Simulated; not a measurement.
**Property card for CdCl₂**

CdCl2:
```
CELL_PARAMETERS angstrom
      1.88333     1.08734     5.67032
     -1.88333     1.08734     5.67032
      0.00000    -2.17468     5.67032
ATOMIC_POSITIONS crystal
  Cd 0.00000 0.00000 0.00000
  Cl 0.74988 0.74988 0.74988
  Cl 0.25012 0.25012 0.25012
```

Space group R-3m (No. 166); conventional cell a = b = 3.7667 Å, c = 17.0110 Å, α = β = 90.00°, γ = 120.00°.

Method: the unnamed program at the LDA level (PAW). The cell and atoms are relaxed at this level. Other levels are named where they apply.

### Cell and energy

- Volume per atom = 23.22 Å³
- Density = 4.37 g/cm³
- Formation energy from the elements (no fitted shifts) = -1066 meV/atom

### Electronic structure

- Band gap: 3.33 eV (indirect)
- Valence-band maximum: at F
- Conduction-band minimum: at Γ
- Smallest direct gap on the standard path: 3.58 eV
- Electron effective mass: 0.32, 0.32, 0.34 mₑ (principal values)
- Electron effective mass with spin–orbit coupling: 0.32, 0.32, 0.34 mₑ (principal values)
- Hole effective mass with spin–orbit coupling: 0.51, 1.3, 22 mₑ (principal values)
- HSE06 gap on the LDA cell: 5.10 eV
- Gap with spin–orbit coupling: 3.32 eV

### Mechanics

* **Bulk modulus (Birch–Murnaghan fit)**: 20.5 GPa
* **Pressure derivative B′**: 13.2
* **Elastic constants (relaxed ions, GPa)**: C11 = 62.8, C12 = 24.5, C13 = 13.0, C14 = -1.6, C33 = 24.6, C44 = 6.7
* **Mechanical stability**: stable (all eigenvalues of C positive)
* **Hill bulk and shear moduli**: 24.7 and 11.5 GPa
* **Young's modulus**: 30.0 GPa
* **Poisson's ratio**: 0.30
* **Debye temperature from the elastic constants**: 189 K

### Dielectric response

- Electronic dielectric constant ε∞ (DFPT) = 3.94 (xx = yy), 3.32 (zz)
- Born charges (a third of the trace) = Cd +2.27, Cl -1.14 e

### Charges

- Bader charges = Cd +1.06, Cl -0.53 e

Measured values beside these (the calculation is for a static lattice, so differences also hold thermal and zero-point effects unless the basis says static lattice):

| quantity | measured | LDA | basis and source |
|---|---|---|---|
| gap (eV) | 5.70 | 3.33 (3.32 with spin–orbit coupling); HSE06 5.10 | compiled measured gap; kind and temperature not stated; temperature not stated; as given in Manish Kothakonda, Aaron D. Kaplan, Eric B. Isaacs et al., ACS Materials Au (2022), arXiv:2208.02841 |

The workflow started from a Materials Project entry (that database holds measured and hypothetical structures alike); the Crystallography Open Database files this formula in space group No. 166, but the cells were not matched. Its standing as an ambient phase is unchecked. The cell was relaxed with LDA under the symmetry of its start; whether a distortion lowers the energy is not shown. A crystal of weakly bound layers computed without a dispersion correction: the cell and the soft elastic constants depend strongly on that. The references are the lowest solids computed at this level, not always the standard phases (solids in place of the gases). Spin–orbit coupling is left out wherever it is not named.

Potentials: the later of the program's two PAW sets.
